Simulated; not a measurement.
Cu₃Au (Cu3Au type, Pm-3m), the unnamed program at the PBE level (PAW), all energies at zero smearing, with the estimated change up to a 700 eV cutoff added, with one set of potentials and settings (totals compare only within such a set). Cell of 4 atoms (3 Cu, 1 Au): -33026.939 eV.

```tsv
element	reference phase	E (eV/atom)
Cu	Fm-3m, 1 atoms in the cell	-6625.1847
Au	Fm-3m, 1 atoms in the cell	-13151.2107
```

Formation energy per atom, worked out: (-33026.939 − 3×(-6625.1847) − 1×(-13151.2107))/4 = -0.044 eV/atom (-4 kJ per mol of atoms), at 0 K, without zero-point energy or fitted corrections.

Measured, for comparison: ΔH_f (eV/atom) -0.07 [room temperature; 320 K; as given in Niraj K. Nepal, Santosh Adhikari, Jefferson E. Bates et al., Physical review. B. (2019), arXiv:1905.09348] against -0.04. The calculation is for a static lattice.

Symmetry was held in the PBE relaxation. The run is not spin-polarised. The references are the lowest solids computed at this level, not always the standard phases. Spin–orbit coupling is left out wherever it is not named.

Potentials: the earlier of the program's two PAW sets.
